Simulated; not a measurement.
**CF2 (triplet): PBE, BLYP, r2SCAN, B97M-V, PBE0, B3LYP over vertical spin and charge gaps, def2-QZVPP**

How well do these functionals follow the top wave-function level for CF2 (triplet) over vertical spin and charge gaps?

Computed with an electronic-structure code, Gaussian basis. Level: def2-QZVPP, all electrons in the functionals.

Plan: PBE, BLYP, r2SCAN, B97M-V, PBE0, B3LYP, at charge 0, triplet; charge 0, singlet; charge 0, quintet; charge 1, doublet; charge 1, quartet.

2 further runs of the same task are left out: 2 set aside as unsound or not needed.

## 1. What is computed

The geometry is a PBE0/def2-TZVP stationary point (not a proven minimum).

3 atoms, charge 0, spin multiplicity 3.

Atoms are counted from 1 here; the program's logs count them from 0.

Bond lengths: C1–F2 1.309 Å, C1–F3 1.309 Å. Angles: F2–C1–F3 119.5°.

No dispersion term is added; B97M-V holds VV10 nonlocal correlation. B3LYP takes the VWN-RPA correlation.

The geometry shown and the zero of energy belong to the point charge 0, triplet. The yardstick, UCCSD(T), and other wave-function levels (R restricted, U unrestricted, valence and pair active spaces) come from earlier runs.

## 2. PBE, charge 0, triplet

Input file in.yaml:

```yaml
crystal:
  periodic: [false, false, false]
  atoms:
    - {symbol: C, position_ang: [0.000000, -0.500907, 0.000000]}
    - {symbol: F, position_ang: [0.000000, 0.158336, -1.130366]}
    - {symbol: F, position_ang: [0.000000, 0.158336, 1.130366]}
basis:
  gaussian: {orbitals: "def2-QZVPP.json"}
magnetization: {spin_polarized: true, initial_magnetization: 2}
hamiltonian: {xc: {name: PBE}}
output: {orbitals: {seedname: orbitals}}
```

Launch:

```sh
dft run in.yaml --threads 1 --pin off --events-out ev --progress --plain --max-ram 2393MiB
```

The log of the run (excerpt; [...] marks lines left out):

```text
Functional definition: PBE
  name "PBE"
  cite "Perdew, Burke & Ernzerhof, Phys. Rev. Lett. 77, 3865 (1996) doi:10.1103/PhysRevLett.77.3865"
  parent pbe
[...]
541 factors; their error is unknown
[...]
mean field -6462.89408585 eV, -237.5069769480 hartree, gradient 4.3e-6 eV, S^2 2.002972; 0 other end points of the search recorded, 0 dependent functions left out
reference -6462.89411617 eV, -237.5069780624 hartree; 13, 11 occupied and 158, 160 virtual orbitals, 541 factors
Total energy: -6462.89411617 eV, -237.5069780624 hartree
```

Run time: 2.8 s. Hardware: 1 thread of Arm Neoverse V1, shared host.

From the report: ⟨S²⟩ of the determinant 2.003 (pure triplet: 2.00).

## 3. PBE, charge 0, singlet

Edit in.yaml of step 2 so:

```diff
@@ -8,3 +8,3 @@
   gaussian: {orbitals: "def2-QZVPP.json"}
-magnetization: {spin_polarized: true, initial_magnetization: 2}
+magnetization: {spin_polarized: true, initial_magnetization: 0}
 hamiltonian: {xc: {name: PBE}}
```

Launched as before.

The log of the run (excerpt; [...] marks lines left out):

```text
Functional definition: PBE
  name "PBE"
  cite "Perdew, Burke & Ernzerhof, Phys. Rev. Lett. 77, 3865 (1996) doi:10.1103/PhysRevLett.77.3865"
  parent pbe
[...]
541 factors; their error is unknown
[...]
mean field -6464.73963477 eV, -237.5747996200 hartree, gradient 3.2e-6 eV, S^2 0.000000; 1 other end points of the search recorded, 0 dependent functions left out
reference -6464.73965820 eV, -237.5748004809 hartree; 12, 12 occupied and 159, 159 virtual orbitals, 541 factors
Total energy: -6464.73965820 eV, -237.5748004809 hartree
```

Wall time 3.4 s (1 thread of Arm Neoverse V1, shared host).

From the report: ⟨S²⟩ of the determinant 0.000 (pure singlet: 0.00).

From charge 0, triplet: -178.1 kJ/mol.

## 4. PBE, charge 0, quintet

Edit in.yaml of step 3 so:

```diff
@@ -8,3 +8,3 @@
   gaussian: {orbitals: "def2-QZVPP.json"}
-magnetization: {spin_polarized: true, initial_magnetization: 0}
+magnetization: {spin_polarized: true, initial_magnetization: 4}
 hamiltonian: {xc: {name: PBE}}
```

The command is unchanged.

The log of the run (excerpt; [...] marks lines left out):

```text
Functional definition: PBE
  name "PBE"
  cite "Perdew, Burke & Ernzerhof, Phys. Rev. Lett. 77, 3865 (1996) doi:10.1103/PhysRevLett.77.3865"
  parent pbe
[...]
541 factors; their error is unknown
[...]
mean field -6450.70198137 eV, -237.0589253725 hartree, gradient 6.7e-6 eV, S^2 6.003797; 12 other end points of the search recorded, 0 dependent functions left out
reference -6450.70201556 eV, -237.0589266291 hartree; 14, 10 occupied and 157, 161 virtual orbitals, 541 factors
Total energy: -6450.70201556 eV, -237.0589266291 hartree
```

Wall time 20 s (1 thread of Arm Neoverse V1, shared host); peak memory 0.3 GiB.

From the report: ⟨S²⟩ of the determinant 6.004 (pure quintet: 6.00).

From charge 0, triplet: +1176.4 kJ/mol.

## 5. PBE, charge 1, doublet

Edit in.yaml of step 4 so:

```diff
@@ -8,3 +8,4 @@
   gaussian: {orbitals: "def2-QZVPP.json"}
-magnetization: {spin_polarized: true, initial_magnetization: 4}
+total_charge: 1
+magnetization: {spin_polarized: true, initial_magnetization: 1}
 hamiltonian: {xc: {name: PBE}}
```

Launched as before.

The log of the run (excerpt; [...] marks lines left out):

```text
Functional definition: PBE
  name "PBE"
  cite "Perdew, Burke & Ernzerhof, Phys. Rev. Lett. 77, 3865 (1996) doi:10.1103/PhysRevLett.77.3865"
  parent pbe
[...]
541 factors; their error is unknown
[...]
mean field -6453.73266888 eV, -237.1703010842 hartree, gradient 8.7e-6 eV, S^2 0.753682; 0 other end points of the search recorded, 0 dependent functions left out
reference -6453.73269021 eV, -237.1703018680 hartree; 12, 11 occupied and 159, 160 virtual orbitals, 541 factors
Total energy: -6453.73269021 eV, -237.1703018680 hartree
```

Run time: 2.8 s. Hardware: 1 thread of Arm Neoverse V1, shared host.

From the report: ⟨S²⟩ of the determinant 0.754 (pure doublet: 0.75).

From charge 0, triplet: +883.9 kJ/mol.

## 6. PBE, charge 1, quartet

Edit in.yaml of step 5 so:

```diff
@@ -9,3 +9,3 @@
 total_charge: 1
-magnetization: {spin_polarized: true, initial_magnetization: 1}
+magnetization: {spin_polarized: true, initial_magnetization: 3}
 hamiltonian: {xc: {name: PBE}}
```

Same command.

The log of the run (excerpt; [...] marks lines left out):

```text
Functional definition: PBE
  name "PBE"
  cite "Perdew, Burke & Ernzerhof, Phys. Rev. Lett. 77, 3865 (1996) doi:10.1103/PhysRevLett.77.3865"
  parent pbe
[...]
541 factors; their error is unknown
[...]
mean field -6447.12632266 eV, -236.9275223387 hartree, gradient 6.1e-6 eV, S^2 3.753744; 4 other end points of the search recorded, 0 dependent functions left out
reference -6447.12634975 eV, -236.9275233342 hartree; 13, 10 occupied and 158, 161 virtual orbitals, 541 factors
Total energy: -6447.12634975 eV, -236.9275233342 hartree
```

Wall time 10 s (1 thread of Arm Neoverse V1, shared host); peak memory 0.28 GiB.

From the report: ⟨S²⟩ of the determinant 3.754 (pure quartet: 3.75).

From charge 0, triplet: +1521.4 kJ/mol.

## 7. BLYP, charge 0, triplet

Input file in.yaml:

```yaml
crystal:
  periodic: [false, false, false]
  atoms:
    - {symbol: C, position_ang: [0.000000, -0.500907, 0.000000]}
    - {symbol: F, position_ang: [0.000000, 0.158336, -1.130366]}
    - {symbol: F, position_ang: [0.000000, 0.158336, 1.130366]}
basis:
  gaussian: {orbitals: "def2-QZVPP.json"}
magnetization: {spin_polarized: true, initial_magnetization: 2}
hamiltonian: {xc: {name: BLYP}}
```

Same command.

The log of the run (excerpt; [...] marks lines left out):

```text
Functional definition: BLYP
  name "BLYP"
  cite "Becke, Phys. Rev. A 38, 3098 (1988) doi:10.1103/PhysRevA.38.3098"
  cite "Lee, Yang & Parr, Phys. Rev. B 37, 785 (1988) doi:10.1103/PhysRevB.37.785"
[...]
541 factors; their error is unknown
[...]
mean field -6468.63292144 eV, -237.7178752662 hartree, gradient 4.0e-6 eV, S^2 2.002810; 0 other end points of the search recorded, 0 dependent functions left out
reference -6468.63315138 eV, -237.7178837163 hartree; 13, 11 occupied and 158, 160 virtual orbitals, 541 factors
Total energy: -6468.63315138 eV, -237.7178837163 hartree
```

It took 3.2 s on 1 thread of Arm Neoverse V1, shared host.

From the report: ⟨S²⟩ of the determinant 2.003 (pure triplet: 2.00).

## 8. BLYP, charge 0, singlet

Edit in.yaml of step 7 so:

```diff
@@ -8,3 +8,3 @@
   gaussian: {orbitals: "def2-QZVPP.json"}
-magnetization: {spin_polarized: true, initial_magnetization: 2}
+magnetization: {spin_polarized: true, initial_magnetization: 0}
 hamiltonian: {xc: {name: BLYP}}
```

Launched as before.

The log of the run (excerpt; [...] marks lines left out):

```text
Functional definition: BLYP
  name "BLYP"
  cite "Becke, Phys. Rev. A 38, 3098 (1988) doi:10.1103/PhysRevA.38.3098"
  cite "Lee, Yang & Parr, Phys. Rev. B 37, 785 (1988) doi:10.1103/PhysRevB.37.785"
[...]
541 factors; their error is unknown
[...]
mean field -6470.60824119 eV, -237.7904669278 hartree, gradient 4.4e-6 eV, S^2 0.000000; 1 other end points of the search recorded, 0 dependent functions left out
reference -6470.60845443 eV, -237.7904747644 hartree; 12, 12 occupied and 159, 159 virtual orbitals, 541 factors
Total energy: -6470.60845443 eV, -237.7904747644 hartree
```

Wall time 3.3 s (1 thread of Arm Neoverse V1, shared host).

From the report: ⟨S²⟩ of the determinant 0.000 (pure singlet: 0.00).

From charge 0, triplet: -190.6 kJ/mol.

## 9. BLYP, charge 0, quintet

Edit in.yaml of step 8 so:

```diff
@@ -8,3 +8,3 @@
   gaussian: {orbitals: "def2-QZVPP.json"}
-magnetization: {spin_polarized: true, initial_magnetization: 0}
+magnetization: {spin_polarized: true, initial_magnetization: 4}
 hamiltonian: {xc: {name: BLYP}}
```

Same command.

The log of the run (excerpt; [...] marks lines left out):

```text
Functional definition: BLYP
  name "BLYP"
  cite "Becke, Phys. Rev. A 38, 3098 (1988) doi:10.1103/PhysRevA.38.3098"
  cite "Lee, Yang & Parr, Phys. Rev. B 37, 785 (1988) doi:10.1103/PhysRevB.37.785"
[...]
541 factors; their error is unknown
[...]
mean field -6456.40861730 eV, -237.2686403747 hartree, gradient 2.7e-6 eV, S^2 6.004251; 11 other end points of the search recorded, 0 dependent functions left out
reference -6456.40886623 eV, -237.2686495229 hartree; 14, 10 occupied and 157, 161 virtual orbitals, 541 factors
Total energy: -6456.40886623 eV, -237.2686495229 hartree
```

Run time: 22 s. Hardware: 1 thread of Arm Neoverse V1, shared host; peak memory 0.29 GiB.

From the report: ⟨S²⟩ of the determinant 6.004 (pure quintet: 6.00).

From charge 0, triplet: +1179.5 kJ/mol.

## 10. BLYP, charge 1, doublet

Edit in.yaml of step 9 so:

```diff
@@ -8,3 +8,4 @@
   gaussian: {orbitals: "def2-QZVPP.json"}
-magnetization: {spin_polarized: true, initial_magnetization: 4}
+total_charge: 1
+magnetization: {spin_polarized: true, initial_magnetization: 1}
 hamiltonian: {xc: {name: BLYP}}
```

Same command.

The log of the run (excerpt; [...] marks lines left out):

```text
Functional definition: BLYP
  name "BLYP"
  cite "Becke, Phys. Rev. A 38, 3098 (1988) doi:10.1103/PhysRevA.38.3098"
  cite "Lee, Yang & Parr, Phys. Rev. B 37, 785 (1988) doi:10.1103/PhysRevB.37.785"
[...]
541 factors; their error is unknown
[...]
mean field -6459.58477887 eV, -237.3853621595 hartree, gradient 3.0e-5 eV, S^2 0.752981; 0 other end points of the search recorded, 0 dependent functions left out
reference -6459.58497825 eV, -237.3853694866 hartree; 12, 11 occupied and 159, 160 virtual orbitals, 541 factors
Total energy: -6459.58497825 eV, -237.3853694866 hartree
```

Run time: 3 s. Hardware: 1 thread of Arm Neoverse V1, shared host.

From the report: ⟨S²⟩ of the determinant 0.753 (pure doublet: 0.75).

From charge 0, triplet: +873.0 kJ/mol.

## 11. BLYP, charge 1, quartet

Edit in.yaml of step 10 so:

```diff
@@ -9,3 +9,3 @@
 total_charge: 1
-magnetization: {spin_polarized: true, initial_magnetization: 1}
+magnetization: {spin_polarized: true, initial_magnetization: 3}
 hamiltonian: {xc: {name: BLYP}}
```

Same command.

The log of the run (excerpt; [...] marks lines left out):

```text
Functional definition: BLYP
  name "BLYP"
  cite "Becke, Phys. Rev. A 38, 3098 (1988) doi:10.1103/PhysRevA.38.3098"
  cite "Lee, Yang & Parr, Phys. Rev. B 37, 785 (1988) doi:10.1103/PhysRevB.37.785"
[...]
541 factors; their error is unknown
[...]
mean field -6452.93128910 eV, -237.1408509204 hartree, gradient 6.7e-6 eV, S^2 3.753959; 4 other end points of the search recorded, 0 dependent functions left out
reference -6452.93149913 eV, -237.1408586391 hartree; 13, 10 occupied and 158, 161 virtual orbitals, 541 factors
Total energy: -6452.93149913 eV, -237.1408586391 hartree
```

Run time: 9.5 s. Hardware: 1 thread of Arm Neoverse V1, shared host; peak memory 0.28 GiB.

From the report: ⟨S²⟩ of the determinant 3.754 (pure quartet: 3.75).

From charge 0, triplet: +1515.0 kJ/mol.

## 12. r2SCAN, charge 0, triplet

Edit in.yaml of step 11 so:

```diff
@@ -8,4 +8,3 @@
   gaussian: {orbitals: "def2-QZVPP.json"}
-total_charge: 1
-magnetization: {spin_polarized: true, initial_magnetization: 3}
-hamiltonian: {xc: {name: BLYP}}
+magnetization: {spin_polarized: true, initial_magnetization: 2}
+hamiltonian: {xc: {name: r2SCAN}}
```

Launched as before.

The log of the run (excerpt; [...] marks lines left out):

```text
Functional definition: r2SCAN
  name "r2SCAN"
  cite "Furness, Kaplan, Ning, Perdew & Sun, J. Phys. Chem. Lett. 11, 8208 (2020) doi:10.1021/acs.jpclett.0c02405"
  cite "Furness, Kaplan, Ning, Perdew & Sun, J. Phys. Chem. Lett. 11, 9248 (2020) doi:10.1021/acs.jpclett.0c03077"
  parent r2scan
[...]
541 factors; their error is unknown
[...]
mean field -6466.55952655 eV, -237.6416794093 hartree, gradient 2.4e-5 eV, S^2 2.005358; 0 other end points of the search recorded, 0 dependent functions left out
reference -6466.55953661 eV, -237.6416797789 hartree; 13, 11 occupied and 158, 160 virtual orbitals, 541 factors
Total energy: -6466.55953661 eV, -237.6416797789 hartree
```

Run time: 5.5 s. Hardware: 1 thread of Arm Neoverse V1, shared host; peak memory 0.25 GiB.

From the report: ⟨S²⟩ of the determinant 2.005 (pure triplet: 2.00).

## 13. r2SCAN, charge 0, singlet

Edit in.yaml of step 12 so:

```diff
@@ -8,3 +8,3 @@
   gaussian: {orbitals: "def2-QZVPP.json"}
-magnetization: {spin_polarized: true, initial_magnetization: 2}
+magnetization: {spin_polarized: true, initial_magnetization: 0}
 hamiltonian: {xc: {name: r2SCAN}}
```

The command is unchanged.

The log of the run (excerpt; [...] marks lines left out):

```text
Functional definition: r2SCAN
  name "r2SCAN"
  cite "Furness, Kaplan, Ning, Perdew & Sun, J. Phys. Chem. Lett. 11, 8208 (2020) doi:10.1021/acs.jpclett.0c02405"
  cite "Furness, Kaplan, Ning, Perdew & Sun, J. Phys. Chem. Lett. 11, 9248 (2020) doi:10.1021/acs.jpclett.0c03077"
  parent r2scan
[...]
541 factors; their error is unknown
[...]
mean field -6468.07389617 eV, -237.6973314663 hartree, gradient 9.2e-7 eV, S^2 0.026964; 4 other end points of the search recorded, 0 dependent functions left out
reference -6468.07390356 eV, -237.6973317379 hartree; 12, 12 occupied and 159, 159 virtual orbitals, 541 factors
Total energy: -6468.07390356 eV, -237.6973317379 hartree
```

Wall time 22 s (1 thread of Arm Neoverse V1, shared host); peak memory 0.3 GiB.

From the report: ⟨S²⟩ of the determinant 0.027 (pure singlet: 0.00).

From charge 0, triplet: -146.1 kJ/mol.

## 14. r2SCAN, charge 0, quintet

Edit in.yaml of step 13 so:

```diff
@@ -8,3 +8,3 @@
   gaussian: {orbitals: "def2-QZVPP.json"}
-magnetization: {spin_polarized: true, initial_magnetization: 0}
+magnetization: {spin_polarized: true, initial_magnetization: 4}
 hamiltonian: {xc: {name: r2SCAN}}
```

Launched as before.

The log of the run (excerpt; [...] marks lines left out):

```text
Functional definition: r2SCAN
  name "r2SCAN"
  cite "Furness, Kaplan, Ning, Perdew & Sun, J. Phys. Chem. Lett. 11, 8208 (2020) doi:10.1021/acs.jpclett.0c02405"
  cite "Furness, Kaplan, Ning, Perdew & Sun, J. Phys. Chem. Lett. 11, 9248 (2020) doi:10.1021/acs.jpclett.0c03077"
  parent r2scan
[...]
541 factors; their error is unknown
[...]
mean field -6454.12072728 eV, -237.1845619675 hartree, gradient 6.6e-6 eV, S^2 6.008179; 8 other end points of the search recorded, 0 dependent functions left out
reference -6454.12073865 eV, -237.1845623854 hartree; 14, 10 occupied and 157, 161 virtual orbitals, 541 factors
Total energy: -6454.12073865 eV, -237.1845623854 hartree
```

It took 26 s on 1 thread of Arm Neoverse V1, shared host; peak memory 0.32 GiB.

From the report: ⟨S²⟩ of the determinant 6.008 (pure quintet: 6.00).

From charge 0, triplet: +1200.2 kJ/mol.

## 15. r2SCAN, charge 1, doublet

Edit in.yaml of step 14 so:

```diff
@@ -8,3 +8,4 @@
   gaussian: {orbitals: "def2-QZVPP.json"}
-magnetization: {spin_polarized: true, initial_magnetization: 4}
+total_charge: 1
+magnetization: {spin_polarized: true, initial_magnetization: 1}
 hamiltonian: {xc: {name: r2SCAN}}
```

Same command.

The log of the run (excerpt; [...] marks lines left out):

```text
Functional definition: r2SCAN
  name "r2SCAN"
  cite "Furness, Kaplan, Ning, Perdew & Sun, J. Phys. Chem. Lett. 11, 8208 (2020) doi:10.1021/acs.jpclett.0c02405"
  cite "Furness, Kaplan, Ning, Perdew & Sun, J. Phys. Chem. Lett. 11, 9248 (2020) doi:10.1021/acs.jpclett.0c03077"
  parent r2scan
[...]
541 factors; their error is unknown
[...]
mean field -6457.07360802 eV, -237.2930783329 hartree, gradient 3.5e-5 eV, S^2 0.756582; 0 other end points of the search recorded, 0 dependent functions left out
reference -6457.07361427 eV, -237.2930785629 hartree; 12, 11 occupied and 159, 160 virtual orbitals, 541 factors
Total energy: -6457.07361427 eV, -237.2930785629 hartree
```

Wall time 5.5 s (1 thread of Arm Neoverse V1, shared host); peak memory 0.25 GiB.

From the report: ⟨S²⟩ of the determinant 0.757 (pure doublet: 0.75).

From charge 0, triplet: +915.3 kJ/mol.

## 16. r2SCAN, charge 1, quartet

Edit in.yaml of step 15 so:

```diff
@@ -9,3 +9,3 @@
 total_charge: 1
-magnetization: {spin_polarized: true, initial_magnetization: 1}
+magnetization: {spin_polarized: true, initial_magnetization: 3}
 hamiltonian: {xc: {name: r2SCAN}}
```

The command is unchanged.

The log of the run (excerpt; [...] marks lines left out):

```text
Functional definition: r2SCAN
  name "r2SCAN"
  cite "Furness, Kaplan, Ning, Perdew & Sun, J. Phys. Chem. Lett. 11, 8208 (2020) doi:10.1021/acs.jpclett.0c02405"
  cite "Furness, Kaplan, Ning, Perdew & Sun, J. Phys. Chem. Lett. 11, 9248 (2020) doi:10.1021/acs.jpclett.0c03077"
  parent r2scan
[...]
541 factors; their error is unknown
[...]
mean field -6450.68271182 eV, -237.0582172297 hartree, gradient 1.0e-6 eV, S^2 3.758203; 4 other end points of the search recorded, 0 dependent functions left out
reference -6450.68272026 eV, -237.0582175398 hartree; 13, 10 occupied and 158, 161 virtual orbitals, 541 factors
Total energy: -6450.68272026 eV, -237.0582175398 hartree
```

Wall time 21 s (1 thread of Arm Neoverse V1, shared host); peak memory 0.3 GiB.

From the report: ⟨S²⟩ of the determinant 3.758 (pure quartet: 3.75).

From charge 0, triplet: +1531.9 kJ/mol.

## 17. B97M-V, charge 0, triplet

Edit in.yaml of step 16 so:

```diff
@@ -8,4 +8,3 @@
   gaussian: {orbitals: "def2-QZVPP.json"}
-total_charge: 1
-magnetization: {spin_polarized: true, initial_magnetization: 3}
-hamiltonian: {xc: {name: r2SCAN}}
+magnetization: {spin_polarized: true, initial_magnetization: 2}
+hamiltonian: {xc: {name: B97M-V}}
```

The command is unchanged.

The log of the run (excerpt; [...] marks lines left out):

```text
Functional definition: B97M-V
  name "B97M-V"
  cite "Mardirossian & Head-Gordon, J. Chem. Phys. 142, 074111 (2015) doi:10.1063/1.4907719"
  cite "Becke, J. Chem. Phys. 107, 8554 (1997) doi:10.1063/1.475007"
  cite "Vydrov & Van Voorhis, J. Chem. Phys. 133, 244103 (2010) doi:10.1063/1.3521275"
  # Of w^i u^j: cxij and so on, Table III.
[...]
  gx(w, u) = cx00 + cx01*u + cx02*u^2 + (cx10 + cx11*u)*w
[...]
  gos(w, u) = cos00 + cos01*u + cos03*u^3 + cos10*w + cos32*w^3*u^2
[...]
      + integral(e_c_pw_mod_opposite_spin*gos(b97_w_opposite, b97_u_opposite)) + vv10(b, c)
541 factors; their error is unknown
[...]
mean field -6466.95653134 eV, -237.6562690662 hartree, gradient 1.1e-5 eV, S^2 2.004738; 0 other end points of the search recorded, 0 dependent functions left out
reference -6466.95657486 eV, -237.6562706656 hartree; 13, 11 occupied and 158, 160 virtual orbitals, 541 factors
Total energy: -6466.95657486 eV, -237.6562706656 hartree
```

Run time: 9 s. Hardware: 1 thread of Arm Neoverse V1, shared host; peak memory 0.29 GiB.

From the report: ⟨S²⟩ of the determinant 2.005 (pure triplet: 2.00).

## 18. B97M-V, charge 0, singlet

Edit in.yaml of step 17 so:

```diff
@@ -8,3 +8,3 @@
   gaussian: {orbitals: "def2-QZVPP.json"}
-magnetization: {spin_polarized: true, initial_magnetization: 2}
+magnetization: {spin_polarized: true, initial_magnetization: 0}
 hamiltonian: {xc: {name: B97M-V}}
```

The command is unchanged.

The log of the run (excerpt; [...] marks lines left out):

```text
Functional definition: B97M-V
  name "B97M-V"
  cite "Mardirossian & Head-Gordon, J. Chem. Phys. 142, 074111 (2015) doi:10.1063/1.4907719"
  cite "Becke, J. Chem. Phys. 107, 8554 (1997) doi:10.1063/1.475007"
  cite "Vydrov & Van Voorhis, J. Chem. Phys. 133, 244103 (2010) doi:10.1063/1.3521275"
  # Of w^i u^j: cxij and so on, Table III.
[...]
  gx(w, u) = cx00 + cx01*u + cx02*u^2 + (cx10 + cx11*u)*w
[...]
  gos(w, u) = cos00 + cos01*u + cos03*u^3 + cos10*w + cos32*w^3*u^2
[...]
      + integral(e_c_pw_mod_opposite_spin*gos(b97_w_opposite, b97_u_opposite)) + vv10(b, c)
541 factors; their error is unknown
[...]
mean field -6468.96279444 eV, -237.7299978751 hartree, gradient 2.3e-5 eV, S^2 0.000000; 1 other end points of the search recorded, 0 dependent functions left out
reference -6468.96282802 eV, -237.7299991093 hartree; 12, 12 occupied and 159, 159 virtual orbitals, 541 factors
Total energy: -6468.96282802 eV, -237.7299991093 hartree
```

Run time: 10 s. Hardware: 1 thread of Arm Neoverse V1, shared host; peak memory 0.28 GiB.

From the report: ⟨S²⟩ of the determinant 0.000 (pure singlet: 0.00).

From charge 0, triplet: -193.6 kJ/mol.

[end of part 1 of 2]
